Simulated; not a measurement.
### Question
AgF (rock salt, space group No. 225) is relaxed with PBE in a plane-wave PAW code. What lattice parameters of the conventional cell result?

### Answer
a = 5.023 Å.

### Question
Is it a metal or does it have a gap at this level?

### Answer
No gap at this level.

Measured, for comparison: gap (eV) 2.80 [0 K or low temperature; 5 K; as given in arXiv:1206.3780] against 0.00 (no spin–orbit coupling). The calculation is for a static lattice.

Space group Fm-3m (rock salt). The workflow started from a Materials Project entry (that database holds measured and hypothetical structures alike); the Crystallography Open Database files this formula in space group No. 225, but the cells were not matched. Its standing as an ambient phase is unchecked. Symmetry was held in the PBE relaxation; its stability against distortions is not shown here. The run is not spin-polarised. Scalar-relativistic: spin–orbit coupling is off unless named, which matters more the heavier the elements.

Potentials: the later of the program's two PAW sets.
